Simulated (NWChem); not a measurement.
# C3H3 (SMILES [CH]=C=C): levels of theory compared

We compute a comparison of 4 runs (UHF/STO-3G, UHF/3-21G, UHF/def2-SVPD, UCCSD(T)/6-31+G*) of C3H3. 

Program for the calculation: NWChem 7.3.0.

**What is known from experiment.**

Propargyl radical, C₃H₃: measured properties of the free and matrix-isolated molecule

Propargyl, H₂C–C≡CH, is a planar, resonance-stabilized radical whose unpaired electron is shared between the CH₂ carbon and the terminal acetylenic carbon. Its nearly linear carbon chain makes it a near-prolate top with one large and two small, nearly equal rotational constants.

For the gas-phase ground vibrational state, a combined fit to laboratory and interstellar rotational lines gives B = 9523.6746 ± 0.0041 MHz and C = 9206.8776 ± 0.0041 MHz (3σ) [1]. Earlier high-resolution infrared work gave A = 9.60847 ± 0.00018 cm⁻¹ and (B+C)/2 = 0.312386 ± 0.000012 cm⁻¹ (1σ), as quoted in [2]; the latter agrees with the rotational fit within its uncertainty.

The rotational fit also shows hyperfine coupling at both ends of the chain. The Fermi contact constants are −54.20 ± 0.12 MHz for the two equivalent methylenic hydrogens and −36.322 ± 0.025 MHz for the acetylenic one [1]. The dipolar components are T_aa = 17.400 ± 0.026 and T_bb = −17.220 ± 0.038 MHz for the acetylenic hydrogen, and T_aa = −14.122 ± 0.020 MHz for the methylenic ones (all 3σ) [1].

The dipole moment is small: Stark spectra in superfluid helium droplets, fitted with a rotational temperature of 0.37 K, give −0.150 ± 0.005 D, the magnitude being measured and the sign taken from ab initio calculation [2]. The equal magnitude adopted from earlier work in [1] appears to be the same determination.

The acetylenic C–H stretch has its band origin at 3322.292 ± 0.010 cm⁻¹ in the gas phase, quoted from earlier work, and at 3322.15 ± 0.01 cm⁻¹ in helium droplets [2]. In an argon matrix at 4 K, a band at 3309 cm⁻¹ is assigned to propargyl formed by pyrolysis of 2-cyclopentenone [4]; its lower position is probably a matrix shift. Earlier rare-gas matrix work also identified bands at 484 and 686 cm⁻¹ [2]. A harmonic calculation should place the C–H stretch roughly 130 cm⁻¹ above the observed fundamental.

The adiabatic ionization energy is 8.70 eV, from a strong band in the mass-selected threshold photoelectron spectrum of pyrolysis products, assigned with the help of a Franck–Condon simulation [3].

Sources

[1] "Detection of the propargyl radical at lambda 3 mm" (2021, arXiv:2112.05370)
[2] "Free Radicals in Superfluid Liquid Helium Nanodroplets: A Pyrolysis Source for the Production of Propargyl Radical" (2006, arXiv:physics/0608086)
[3] "Decomposition of Picolyl Radicals at High Temperature: A Mass Selective Threshold Photoelectron Spectroscopy Study" (2019, doi:10.1002/chem.201903937)
[4] "Thermal Decomposition of 2-Cyclopentenone" (2024, doi:10.1021/acs.jpca.4c05532)

The runs below aren't set against these values.

## 1. The molecule

C3H3: 6 atoms, total charge 0, spin state doublet. As SMILES, `[CH]=C=C`. The coordinates come from a PBE0-D4/def2-TZVP relaxation.

Bond lengths: C1–C2 1.221 Å, C2–C3 1.363 Å, C1–H4 1.064 Å, C3–H5 1.083 Å, C3–H6 1.083 Å. Angles: C1–C2–C3 180.0°, C2–C1–H4 180.0°, C2–C3–H5 120.7°, C2–C3–H6 120.7°, H5–C3–H6 118.5°.

## 2. Energy and gradient at UHF/STO-3G (run 1)

The input, sp.nw:

```
start sp
memory 2200 mb
geometry noautosym nocenter noautoz
   C       -1.297370      -0.372050      -0.660670
   C       -0.243330      -0.069800      -0.124030
   C        0.933680       0.267820       0.475340
   H       -2.216040      -0.635710      -1.128070
   H        1.865050       0.234380      -0.075790
   H        0.958010       0.575350       1.513210
end
basis spherical bse
   * library STO-3G
end
scf
   doublet
   uhf
   thresh 1e-08
   maxiter 80
   print low
end
task scf gradient
```

The run is started by

```bash
$ nwchem sp.nw > sp.out
```

Log:

```text
[...]
  functions       =    18
[...]
  wavefunction    = UHF
[...]
         Total SCF energy =   -113.824867743183
      One electron energy =   -259.456467601097
      Two electron energy =     92.120710500763
 Nuclear repulsion energy =     53.510889357150
                       Sz =      0.5000
                 Sz(Sz+1) =      0.7500
                      S^2 =      1.1441
[...]
                         UHF ENERGY GRADIENTS
    atom               coordinates                        gradient
                 x          y          z           x          y          z
   1 C      -2.451674  -0.703073  -1.248485   -0.005438  -0.001558  -0.002778
   2 C      -0.459827  -0.131903  -0.234383    0.034264   0.009827   0.017445
   3 C       1.764399   0.506106   0.898262   -0.025934  -0.007441  -0.013215
   4 H      -4.187708  -1.201318  -2.131743    0.001579   0.000453   0.000813
   5 H       3.524433   0.442914  -0.143222   -0.001914  -0.000762  -0.001698
   6 H       1.810376   1.087254   2.859552   -0.002557  -0.000519  -0.000567
 Task  times  cpu:        0.8s     wall:        0.8s
 Total times  cpu:        0.8s     wall:        0.8s
```

Run time: 1.4 s. Hardware: 1 thread of AMD EPYC 7B13 (Zen 3), shared host; peak memory 0.098 GiB.

## 3. Energy and forces at UHF/3-21G (run 2)

The input, struct.xyz:

```xyz
6
C3H3
C     -1.297370    -0.372050    -0.660670
C     -0.243330    -0.069800    -0.124030
C      0.933680     0.267820     0.475340
H     -2.216040    -0.635710    -1.128070
H      1.865050     0.234380    -0.075790
H      0.958010     0.575350     1.513210
```

The input, struct.nw:

```
start struct
title "C3H3"
memory total 2200 mb
geometry noautosym nocenter noautoz
   load format xyz struct.xyz
end
basis spherical bse
   C library 3-21G
   H library 3-21G
end
scf
   doublet
   uhf
   thresh 1e-08
   maxiter 80
   print medium
end
task scf gradient
```

The run is started by

```bash
$ nwchem struct.nw > struct.out
```

Log:

```text
[...]
  functions       =    33
[...]
  wavefunction    = UHF
[...]
         Total SCF energy =   -114.614057673411
      One electron energy =   -259.110187197193
      Two electron energy =     90.985240166631
 Nuclear repulsion energy =     53.510889357150
                       Sz =      0.5000
                 Sz(Sz+1) =      0.7500
                      S^2 =      1.0010
[...]
                         UHF ENERGY GRADIENTS
    atom               coordinates                        gradient
                 x          y          z           x          y          z
   1 C      -2.451674  -0.703073  -1.248485    0.011309   0.003251   0.005741
   2 C      -0.459827  -0.131903  -0.234383    0.005558   0.001589   0.002831
   3 C       1.764399   0.506106   0.898262   -0.013855  -0.003973  -0.007062
   4 H      -4.187708  -1.201318  -2.131743   -0.008487  -0.002438  -0.004307
   5 H       3.524433   0.442914  -0.143222    0.005784  -0.000360  -0.003941
   6 H       1.810376   1.087254   2.859552   -0.000309   0.001931   0.006738
[...]
```

Run time: 1.4 s. Hardware: 1 thread of AMD EPYC 7B13 (Zen 3), shared host; peak memory 0.099 GiB.

Run 3 isn't shown in full; the table further down has it.

## 4. A single-point energy at UCCSD(T)/6-31+G(d) (spherical functions) (run 4)

The input, run.py:

```python
from ase import Atoms
from ase.calculators.nwchem import NWChem

molecule = Atoms(['C', 'C', 'C', 'H', 'H', 'H'], positions=[
    [-1.297370, -0.372050, -0.660670],
    [-0.243330, -0.069800, -0.124030],
    [0.933680, 0.267820, 0.475340],
    [-2.216040, -0.635710, -1.128070],
    [1.865050, 0.234380, -0.075790],
    [0.958010, 0.575350, 1.513210],
])

calc = NWChem(
    label='a',
    theory='tce',
    memory='2200 mb',
    basis='6-31+G*',
    basispar='spherical bse',
    scf={'nopen': '1', 'uhf': None, 'thresh': '1e-08', 'maxiter': '80'},
    tce={'scf': None, 'ccsd(t)': None, 'freeze': 'core 3', 'maxiter': '60'},
    task='energy',
)
molecule.calc = calc

print("Total energy (eV):", round(molecule.get_potential_energy(), 6))
```

The run is started by

```bash
$ export ASE_NWCHEM_COMMAND="nwchem PREFIX.nwi > PREFIX.nwo"
$ python run.py
```

Log:

```text
Total energy (eV): -3146.799881
```

The calculator wrote a.nwi:

```
title "a"

permanent_dir a

scratch_dir a

start a

geometry units angstrom nocenter noautosym noautoz
  C  -1.2973699999999999e+00 -3.7204999999999999e-01 -6.6066999999999998e-01
  C  -2.4332999999999999e-01 -6.9800000000000001e-02 -1.2403000000000000e-01
  C  9.3367999999999995e-01 2.6782000000000000e-01 4.7533999999999998e-01
  H  -2.2160400000000000e+00 -6.3571000000000000e-01 -1.1280699999999999e+00
  H  1.8650500000000001e+00 2.3438000000000001e-01 -7.5789999999999996e-02
  H  9.5801000000000003e-01 5.7535000000000003e-01 1.5132099999999999e+00
end

memory 2200 mb

basis spherical bse noprint
   * library 6-31+G*
end

scf
  nopen 1
  uhf
  thresh 1e-08
  maxiter 80
end
tce
  scf
  ccsd(t)
  freeze core 3
  maxiter 60
end

task tce energy
```

a.nwo:

```text
Northwest Computational Chemistry Package (NWChem) 7.3.0
             --------------------------------------------------------

           Job information
           ---------------

    nwchem branch   = 7.3.0
    use scalapack   = T
    input           = a.nwi
    prefix          = a.
    data base       = a/a.db
    status          = startup
    nproc           =        1

           Memory information
           ------------------

    heap     =     72089600 doubles =      550.0 Mbytes
    stack    =     72089597 doubles =      550.0 Mbytes
    global   =    144179200 doubles =     1100.0 Mbytes (distinct from heap & stack)
    total    =    288358397 doubles =     2200.0 Mbytes
    verify   = yes
    hardfail = no

[... 121 lines left out ...]
 1-e energy   =    -257.710271
[... 9 lines left out ...]
 Convergence threshold     :          1.000E-08
[... 17 lines left out ...]
      One electron energy =   -259.999560469294
[... 9 lines left out ...]
          Final alpha eigenvalues
[... 254 lines left out ...]
                     UHF Final Beta Molecular Orbital Analysis
[... 430 lines left out ...]
 CCSD total energy / hartree       =      -115.628030823037633
[... 1 line left out ...]
 Singles contributions

 Doubles contributions
 CCSD(T)
 Using plain CCSD(T) code
             total no. of tasks           35
 total no. of tasks / no. procs           35
                         wl_min      1404928          10.6
                         wl_max      7077888          13.9
        thresh for no. of tasks           35

 CCSD[T]  correction energy / hartree =        -0.015887545104996
 CCSD[T] correlation energy / hartree =        -0.388957019459334
 CCSD[T] total energy / hartree       =      -115.643918368142636
 CCSD(T)  correction energy / hartree =        -0.014732778005803
 CCSD(T) correlation energy / hartree =        -0.387802252360141
 CCSD(T) total energy / hartree       =      -115.642763601043441

 Task  times  cpu:       35.1s     wall:       35.1s
 Total times  cpu:       35.1s     wall:       35.1s
```

Run time: 37 s. Hardware: 1 thread of AMD EPYC 7B13 (Zen 3), shared host; peak memory 0.52 GiB.

## 5. All runs side by side

| run | level | task | module | energy (Eh) | ⟨S²⟩ | largest force (eV/Å) | wall time |
| --- | --- | --- | --- | --- | --- | --- | --- |
| 1 | UHF/STO-3G | gradient | scf | -113.824868 | 1.144 | 2.041 | 1.4 s |
| 2 | UHF/3-21G | gradient | scf | -114.614058 | 1.001 | 0.825 | 1.4 s |
| 3 | UHF/def2-SVPD | gradient | scf | -115.168796 | 0.963 | 1.025 | 18 s |
| 4 | UCCSD(T)/6-31+G* (spherical functions) | energy | tce | -115.642764 | 0.961 | – | 37 s |

## 6. Summary of results

```
                                                         quantity          value
                                              run 4: total energy  -115.64276 Eh
run 4: HOMO energy (Hartree–Fock orbitals) (highest over α and β)       -9.66 eV
 run 4: LUMO energy (Hartree–Fock orbitals) (lowest over α and β)        1.82 eV
               run 4: correlation energy (3 core orbitals frozen)     -387.8 mEh
                                            run 4: (T) correction     -14.73 mEh
                         run 4: ⟨S²⟩ of the reference determinant          0.961
```

In run 1 the basis is minimal, so the values are rough. Spin contamination of the reference: run 1 ⟨S²⟩ = 1.14, run 2 ⟨S²⟩ = 1.00, run 3 ⟨S²⟩ = 0.96, run 4 ⟨S²⟩ = 0.96. All runs together took 57 s, the longest 37 s.
